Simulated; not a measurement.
System: rock-salt TiC. Method: RPBE (plane waves, PAW).

Numerical settings: plane-wave cutoff 520 eV, 26×26×26 k mesh, Fermi–Dirac smearing 0.055 eV (set by the program), no spin polarisation, scalar-relativistic PAW data made under PBE.

Cell (relaxed at this level):

```
TiC
1.0
    0.00000     2.17973     2.17973
    2.17973     0.00000     2.17973
    2.17973     2.17973     0.00000
Ti C
1 1
Direct
  0.00000   0.00000   0.00000
  0.50000   0.50000   0.50000
```

### Question
Predict the Young modulus, Voigt–Reuss–Hill bulk modulus, Voigt–Reuss–Hill shear modulus (Hill average), elastic constant C11, elastic constant C12 and elastic constant C44.

### Answer

- Young modulus = 417 GPa
- Voigt–Reuss–Hill bulk modulus = 238 GPa
- Voigt–Reuss–Hill shear modulus (Hill average) = 172 GPa
- elastic constant C11 = 481 GPa
- elastic constant C12 = 117 GPa
- elastic constant C44 = 166 GPa

Measured, for comparison: elastic constant C11 500 GPa (temperature not stated, no zero-point or thermal correction, our sources range from 500 to 514; as tabulated in Jochym et al. (1999), arXiv:1301.6077); elastic constant C12 113 GPa (temperature not stated, no zero-point or thermal correction, our sources range from 106 to 113; as tabulated in Jochym et al. (1999), arXiv:1301.6077); elastic constant C44 175 GPa (temperature not stated, no zero-point or thermal correction; as tabulated in Jochym et al. (1999), arXiv:1301.6077). Computed (rounded) less measured: elastic constant C11 -4 % (-4 % to -6 % over the range), elastic constant C12 +4 % (+4 % to +10 % over the range), elastic constant C44 -5 %. A static lattice is as a rule a little smaller and stiffer than an uncorrected measurement, which would widen the miss in the elastic constant C11. The elastic constant C12 need not follow this rule, since in rock-salt crystals it can change little or even rise on heating.

Elastic constants are with the ions relaxed.

Computed values are for the static lattice.

The program is a first-principles code.
